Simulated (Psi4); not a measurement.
**PH3 (SMILES P), step by step**

We compute a geometry optimisation (CAM-B3LYP/cc-pVDZ), then vibrational wavenumbers of PH3. 

The calculation is run with Psi4 1.11.

**The experiment to reproduce.**

From NIST CCCBDB, for the gas: dipole moment 0.58 D.

How close the calculation comes is told below.

### 1 The system as given

PH3: 4 atoms, total charge 0, spin state singlet. As SMILES, `P`. All atoms were displaced at random from a relaxed shape. The run starts from this shape.

Bond lengths: P1–H2 1.405 Å, P1–H3 1.372 Å, P1–H4 1.393 Å. Angles: H2–P1–H3 91.4°, H2–P1–H4 94.5°, H3–P1–H4 89.3°.

### 2 A geometry optimisation at CAM-B3LYP/cc-pVDZ (density fitting) (run 1)

h3p.xyz reads:

```xyz
4
H3P
P      0.358400    -0.302753    -0.334669
H      0.574112    -0.077007     1.035418
H     -0.957586    -0.617105    -0.109995
H     -0.019474     1.011071    -0.602898
```

h3p_ase.py reads:

```python
import numpy as np
from ase.calculators.psi4 import Psi4
from ase.io import read
from ase.optimize import BFGS

atoms = read('h3p.xyz')
calc = Psi4(atoms=atoms, method='cam-b3lyp', basis='cc-pVDZ', memory='1600MB', num_threads=1, charge=0, multiplicity=1, label='h3p', reference='rks')
atoms.calc = calc

opt = BFGS(atoms)
done = opt.run(fmax=0.02, steps=40)
print('converged:', done)
for s, p in zip(atoms.symbols, atoms.positions):
    print(f'{s:2s} {p[0]:12.6f} {p[1]:12.6f} {p[2]:12.6f}')
```

The run is started by

```console
python h3p_ase.py
```

h3p.dat:

```text
[...]
  Running in c1 symmetry.
[...]
  Nuclear repulsion =   17.420092761877306
[...]
  Multiplicity = 1
[...]
  Nalpha       = 9
  Nbeta        = 9
[...]
    Number of basis functions: 33
[...]
   @DF-RKS iter   1:  -343.11321804843402   -2.86464e-01   5.58158e-03 DIIS/ADIIS
[...]
   @DF-RKS iter   8:  -343.13912487008565   -2.61480e-12   6.27258e-09 DIIS
[...]
    Orbital Energies [Eh]
    ---------------------
    Doubly Occupied:
       1A    -77.158372     2A     -6.629985     3A     -4.792448
       4A     -4.792447     5A     -4.788033     6A     -0.722586
       7A     -0.443229     8A     -0.443071     9A     -0.332723
[...]
  @DF-RKS Final Energy:  -343.13912487008565
   => Energetics <=
    Nuclear Repulsion Energy =             17.4200927618773065
    One-Electron Energy =                -508.2128527548987336
    Two-Electron Energy =                 166.0550264311752926
    DFT Exchange-Correlation Energy =     -18.4013913082394893
    Empirical Dispersion Energy =           0.0000000000000000
    VV10 Nonlocal Energy =                  0.0000000000000000
    Total Energy =                       -343.1391248700856522
[...]
 Multipole Moments:
 ------------------------------------------------------------------------------------
     Multipole            Electronic (a.u.)      Nuclear  (a.u.)        Total (a.u.)
 ------------------------------------------------------------------------------------
 L = 1.  Multiply by 2.5417464519 to convert [e a0] to [Debye]
 Dipole X            :          1.0901379           -1.2751667           -0.1850287
 Dipole Y            :         -0.9290340            1.0870395            0.1580055
 Dipole Z            :         -1.0083390            1.1798613            0.1715222
 Magnitude           :                                                    0.2976932
[...]
  -Total Gradient:
     Atom            X                  Y                   Z
    ------   -----------------  -----------------  -----------------
       1       -0.000124168312     0.000127524496     0.000143373945
       2       -0.000020093824    -0.000073696693    -0.000099090409
       3        0.000166341180     0.000100609282    -0.000031921852
       4       -0.000025383849    -0.000154711041    -0.000014422463
[...]
```

On the terminal:

```text
Step     Time          Energy          fmax
BFGS:    0 hh:mm:ss    -9337.210789        1.491210
BFGS:    1 hh:mm:ss    -9337.259931        0.633567
BFGS:    2 hh:mm:ss    -9337.271787        0.320754
BFGS:    3 hh:mm:ss    -9337.277790        0.404881
BFGS:    4 hh:mm:ss    -9337.286122        0.405157
BFGS:    5 hh:mm:ss    -9337.289912        0.216548
BFGS:    6 hh:mm:ss    -9337.290990        0.045725
BFGS:    7 hh:mm:ss    -9337.291085        0.025606
BFGS:    8 hh:mm:ss    -9337.291110        0.020237
BFGS:    9 hh:mm:ss    -9337.291160        0.021244
BFGS:   10 hh:mm:ss    -9337.291187        0.011753
converged: True
P      0.350566    -0.304792    -0.337704
H      0.598262    -0.058951     1.048726
H     -1.010454    -0.680867    -0.114835
H      0.017094     1.058790    -0.608339
```

Run time: 20 s. Hardware: 1 thread of Intel Xeon 6975P-C (Granite Rapids), shared host; peak memory 0.48 GiB.

Step by step:

| step | energy from the first frame kept (eV) | largest force (eV/Å) |
| --- | --- | --- |
| 0 | 0.0000 | 1.4912 |
| 1 | -0.0491 | 0.6336 |
| 2 | -0.0610 | 0.3208 |
| 3 | -0.0670 | 0.4049 |
| 4 | -0.0753 | 0.4052 |
| 5 | -0.0791 | 0.2165 |
| 6 | -0.0802 | 0.0457 |
| 7 | -0.0803 | 0.0256 |
| 8 | -0.0803 | 0.0202 |
| 9 | -0.0804 | 0.0212 |
| 10 | -0.0804 | 0.0117 |

After the run. Bond lengths: P1–H2 1.430 Å, P1–H3 1.430 Å, P1–H4 1.430 Å. Angles: H2–P1–H3 93.4°, H2–P1–H4 93.4°, H3–P1–H4 93.3°.

### 3 Vibrational wavenumbers at CAM-B3LYP/cc-pVDZ (density fitting) (run 2)

run_ase.py reads:

```python
import numpy as np
from ase.calculators.psi4 import Psi4
from ase import Atoms
from ase.vibrations import Vibrations

atoms = Atoms(['P', 'H', 'H', 'H'], positions=[
    [0.357471, -0.302994, -0.335029],
    [0.605167, -0.057153, 1.051401],
    [-1.003549, -0.679069, -0.112160],
    [0.023998, 1.060588, -0.605664],
])
calc = Psi4(atoms=atoms, method='cam-b3lyp', basis='cc-pVDZ', memory='1600MB', num_threads=1, charge=0, multiplicity=1, label='psi4-calc')
atoms.calc = calc

vib = Vibrations(atoms, delta=0.005)
vib.run()
vib.summary()
```

The run is started by

```console
python run_ase.py
```

psi4-calc.dat:

```text
[...]
  Running in c1 symmetry.
[...]
  Nuclear repulsion =   17.424371847627476
[...]
  Multiplicity = 1
[...]
  Nalpha       = 9
  Nbeta        = 9
[...]
    Number of basis functions: 33
[...]
   @DF-RKS iter   1:  -343.11323088130371   -2.85991e-01   5.58100e-03 DIIS/ADIIS
[...]
   @DF-RKS iter   8:  -343.13912392031915   -2.67164e-12   6.94669e-09 DIIS
[...]
    Orbital Energies [Eh]
    ---------------------
    Doubly Occupied:
       1A    -77.158307     2A     -6.629942     3A     -4.792402
       4A     -4.792399     5A     -4.787993     6A     -0.722679
       7A     -0.443165     8A     -0.442978     9A     -0.332905
[...]
  @DF-RKS Final Energy:  -343.13912392031915
   => Energetics <=
    Nuclear Repulsion Energy =             17.4243718476274765
    One-Electron Energy =                -508.2215231782765841
    Two-Electron Energy =                 166.0596222071197872
    DFT Exchange-Correlation Energy =     -18.4015947967898370
    Empirical Dispersion Energy =           0.0000000000000000
    VV10 Nonlocal Energy =                  0.0000000000000000
    Total Energy =                       -343.1391239203191503
[...]
 Multipole Moments:
 ------------------------------------------------------------------------------------
     Multipole            Electronic (a.u.)      Nuclear  (a.u.)        Total (a.u.)
 ------------------------------------------------------------------------------------
 L = 1.  Multiply by 2.5417464519 to convert [e a0] to [Debye]
 Dipole X            :          1.0901487           -1.2751670           -0.1850183
 Dipole Y            :         -0.9295930            1.0870389            0.1574460
 Dipole Z            :         -1.0128982            1.1842684            0.1713703
 Magnitude           :                                                    0.2973025
[...]
  -Total Gradient:
     Atom            X                  Y                   Z
    ------   -----------------  -----------------  -----------------
       1       -0.000192524022     0.000258663093    -0.000063685557
       2       -0.000059576888     0.000124699094    -0.000152208199
       3        0.000171016702     0.000128635786    -0.000047174152
       4        0.000082816873    -0.000508057332     0.000262379124
[...]
```

Standard output:

```text
---------------------
  #    meV     cm^-1
---------------------
  0    7.5i     60.2i
  1    6.6i     53.4i
  2    1.6i     13.0i
  3    1.9      15.6
  4    2.5      20.3
  5    5.3      42.7
  6  126.6    1021.5
  7  141.0    1136.9
  8  141.1    1138.2
  9  299.5    2416.0
 10  301.1    2428.2
 11  301.2    2429.0
---------------------
Zero-point energy: 0.660 eV
```

Run time: 44 s. Hardware: 1 thread of Intel Xeon 6975P-C (Granite Rapids), shared host; peak memory 0.66 GiB.

### 4 What came out

| quantity | value |
| --- | --- |
| run 1, CAM-B3LYP/cc-pVDZ: total energy at the end | -343.13912 Eh |
| run 1, CAM-B3LYP/cc-pVDZ: dipole moment | 0.76 D |
| run 1, CAM-B3LYP/cc-pVDZ: HOMO energy | -9.05 eV |
| run 1, CAM-B3LYP/cc-pVDZ: LUMO energy | 2.33 eV |
| run 1, CAM-B3LYP/cc-pVDZ: HOMO–LUMO gap | 11.39 eV |

In words: The optimisation (run 1, CAM-B3LYP/cc-pVDZ) took 10 steps and changed the energy by -0.080 eV. Experiment gives 0.58 D for the dipole moment (NIST CCCBDB), so the computed value is 0.18 D (30 %) too high.
